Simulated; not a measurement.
## Chalcopyrite CdGeAs2

Calculation: HSE06 (PAW).

Numerical settings: plane-wave cutoff 500 eV, 6×6×6 k mesh, Fermi–Dirac smearing 0.05 eV, scalar-relativistic PAW data made under PBE.

Cell: relaxed with r²SCAN: a = b = 5.984 Å, c = 11.288 Å, α = β = γ = 90.00°.

```yaml
band_gap: 0.44 eV (on the SCF k mesh)
```

Measured, for comparison: band gap 0.57 eV (temperature not stated, no zero-point or thermal correction, direct; as tabulated in Rashkeev et al. (1999), arXiv:cond-mat/9809378).

Note: cell and atoms aren't relaxed at this level (largest force 0.03 eV/Å).

Spin–orbit coupling is not included.

Computed values are for the static lattice.
